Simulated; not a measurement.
EuS:
```yaml
crystal:
  lattice:
    - [0.00000, 2.92499, 2.92499]
    - [2.92499, 0.00000, 2.92499]
    - [2.92499, 2.92499, 0.00000]
  atoms:
    - { symbol: Eu, position: [0.00000, 0.00000, 0.00000] }
    - { symbol: S, position: [0.50000, 0.50000, 0.50000] }
```

Relaxed with PBE. The run started spin-polarised and ended ferromagnetic. Special points in fractions of this cell's reciprocal vectors: Γ (0.000, 0.000, 0.000); X (0.500, 0.000, 0.500); U (0.625, 0.250, 0.625); K (0.375, 0.375, 0.750); L (0.500, 0.500, 0.500); W (0.500, 0.250, 0.750).

List the band energies nearest the Fermi level at these points for plane-wave PAW PBE.

In eV from the Fermi level; about four levels below and three above (degenerate sets whole), none deeper than 8.9 eV; points with the same levels are listed once.

```tsv
k	below	above
Γ ↑	-0.41 -0.24 -0.24 -0.24	0.13 0.13 0.13
X ↑	-0.30 -0.30 -0.26 -0.04 -0.04	3.21 3.61 4.85
U ↑	-0.30 -0.29 -0.25 -0.18	0.84 3.86 4.28
L ↑	-0.28 -0.28 -0.25 -0.23	3.14 3.44 3.85 3.85
W ↑	-0.32 -0.32 -0.27 -0.26 -0.22	2.01 2.01 3.82
Γ ↓	-2.58 -2.58 -2.58	1.80 1.86 1.86 1.86
X ↓	-3.69 -2.91 -2.91 -0.23	4.09 4.17 4.25
U ↓	-3.97 -3.63 -3.37	1.13 3.76 4.09
L ↓	-5.24 -3.82 -3.82	2.92 3.99 3.99
W ↓	-4.01 -3.51 -3.51	2.27 2.27 4.23
```

Space group Fm-3m (rock salt). Symmetry was held in the PBE relaxation. The final state is ferromagnetic, chosen from 3 collinear starts compared on coarse meshes (ties went to the first, and starts can fall back to one state), not a proven ground state. Caveat: open 4f shells can settle in a state that is not the lowest. No Hubbard U is applied. The measured gap is 1.65 eV (compiled measured gap; kind and temperature not stated; temperature not stated; as given in Manish Kothakonda, Aaron D. Kaplan, Eric B. Isaacs et al., ACS Materials Au (2022), arXiv:2208.02841), which this level misses. Scalar-relativistic: spin–orbit coupling is off unless named, which matters more the heavier the elements.

Potentials: the later of the program's two PAW sets.
